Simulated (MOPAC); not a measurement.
Input file for MOPAC: AM1 on NH3 (SMILES N), a point of a bond scan (R = 1.368 Å).

```
AM1 1SCF PRECISE CHARGE=0 THREADS=1
H3N

N      0.00036149 1    -0.00090697 1     0.11164536 1
H     -0.79064586 1    -0.99514395 1    -0.39631289 1
H     -0.47114999 1     1.18591556 1    -0.37962908 1
H      1.25800017 1    -0.18124838 1    -0.39633427 1
```

Program output:

```
*******************************************************************************
 **                                                                           **
 **                              MOPAC v23.2.5                                **
 **                                                                           **
 *******************************************************************************
 ** MOPAC's Digital Object Identifier: https://doi.org/10.5281/zenodo.6511958 **
 **                                                                           **
 ** Please cite the open-source release paper for use of this MOPAC version:  **
 ** J. E. Moussa and J. J. P. Stewart (2026)                                  **
 ** MOPAC: An open-source semiempirical molecular orbital program             **
 ** J. Open Source Softw., 11(119), 8025, https://doi.org/10.21105/joss.08025 **
 *******************************************************************************

                              AM1 CALCULATION RESULTS

 *******************************************************************************
 *  AM1        - The AM1 Hamiltonian to be used
 *
 *
 *
 *                 CHARGE ON SYSTEM = 0
 *
 *
 *
 *  PRECISE    - TIGHTER CRITERIA TO BE USED
 *  1SCF       - DO 1 SCF AND THEN STOP
 *  THREADS=1  - MULTI-THREADING NOT USED
 *  T=         - A TIME OF 172800.0 SECONDS REQUESTED
 *  DUMP=N     - RESTART FILE WRITTEN EVERY 7200.0 SECONDS REQUESTED
 *******************************************************************************
AM1 1SCF PRECISE CHARGE=0 THREADS=1
 H3N

   ATOM   CHEMICAL          X               Y               Z
  NUMBER   SYMBOL      (ANGSTROMS)     (ANGSTROMS)     (ANGSTROMS)

     1       N          0.00036149  *  -0.00090697  *   0.11164536  *
     2       H         -0.79064586  *  -0.99514395  *  -0.39631289  *
     3       H         -0.47114999  *   1.18591556  *  -0.37962908  *
     4       H          1.25800017  *  -0.18124838  *  -0.39633427  *



          CARTESIAN COORDINATES

    NO.       ATOM           X           Y           Z

     1         N          0.0004     -0.0009      0.1116
     2         H         -0.7906     -0.9951     -0.3963
     3         H         -0.4711      1.1859     -0.3796
     4         H          1.2580     -0.1812     -0.3963

  H: (AM1): M.J.S. DEWAR ET AL, J. AM. CHEM. SOC. 107 3902-3909 (1985)
  N: (AM1): M.J.S. DEWAR ET AL, J. AM. CHEM. SOC. 107 3902-3909 (1985)

           Empirical Formula: H3 N  =     4 atoms



      MOLECULAR POINT GROUP   :   C3v


      RHF CALCULATION, NO. OF DOUBLY OCCUPIED LEVELS = 4


 -------------------------------------------------------------------------------
 AM1 1SCF PRECISE CHARGE=0 THREADS=1
 H3N



     1SCF WAS SPECIFIED, SO BFGS WAS NOT USED
     SCF FIELD WAS ACHIEVED


                              AM1 CALCULATION
                                                       MOPAC v23.2.5 Linux




          FINAL HEAT OF FORMATION =        108.25190 KCAL/MOL =     452.92596 KJ/MOL


          COSMO AREA              =         56.23 SQUARE ANGSTROMS
          COSMO VOLUME            =         36.32 CUBIC ANGSTROMS

          IONIZATION POTENTIAL    =         10.234935 EV
          HOMO LUMO ENERGIES (EV) =        -10.235  1.529
          NO. OF FILLED LEVELS    =          4
          MOLECULAR WEIGHT        =         17.0304         POINT GROUP:  C3v

          MOLECULAR DIMENSIONS (Angstroms)

            Atom       Atom       Distance
            H     4    H     3     2.20440
            H     3    H     2     1.90907
            H     2    N     1     0.50242


          SCF CALCULATIONS        =          1





   ATOM   CHEMICAL          X               Y               Z
  NUMBER   SYMBOL      (ANGSTROMS)     (ANGSTROMS)     (ANGSTROMS)

     1       N          0.00036149  *  -0.00090697  *   0.11164536  *
     2       H         -0.79064586  *  -0.99514395  *  -0.39631289  *
     3       H         -0.47114999  *   1.18591556  *  -0.37962908  *
     4       H          1.25800017  *  -0.18124838  *  -0.39633427  *

                             CARTESIAN COORDINATES

   1    N        0.000361490    -0.000906970     0.111645360
   2    H       -0.790645860    -0.995143950    -0.396312890
   3    H       -0.471149990     1.185915560    -0.379629080
   4    H        1.258000170    -0.181248380    -0.396334270


           Empirical Formula: H3 N  =     4 atoms



      MOLECULAR POINT GROUP   :   C3v


                  EIGENVALUES
 -27.31869 -13.01156 -13.01156 -10.23493   1.52869   3.28217   3.28217


              NET ATOMIC CHARGES AND DIPOLE CONTRIBUTIONS

  ATOM NO.   TYPE          CHARGE      No. of ELECS.   s-Pop       p-Pop
    1          N          -0.319036        5.3190     1.83310     3.48594
    2          H           0.106345        0.8937     0.89365
    3          H           0.106345        0.8937     0.89365
    4          H           0.106345        0.8937     0.89365
 DIPOLE           X         Y         Z       TOTAL
 POINT-CHG.    -0.002     0.006    -0.770     0.770
 HYBRID        -0.003     0.008    -1.040     1.040
 SUM           -0.006     0.015    -1.810     1.810


          ATOMIC ORBITAL ELECTRON POPULATIONS

     Atom    s        px        py        pz
    1  N   1.83310   1.04595   1.04597   1.39401
    2  H   0.89365
    3  H   0.89365
    4  H   0.89365

 **********************
 *                    *
 * JOB ENDED NORMALLY *
 *                    *
 **********************




 == MOPAC DONE ==
```

The run finished.

Cost: around 0.020 core-seconds (rough).
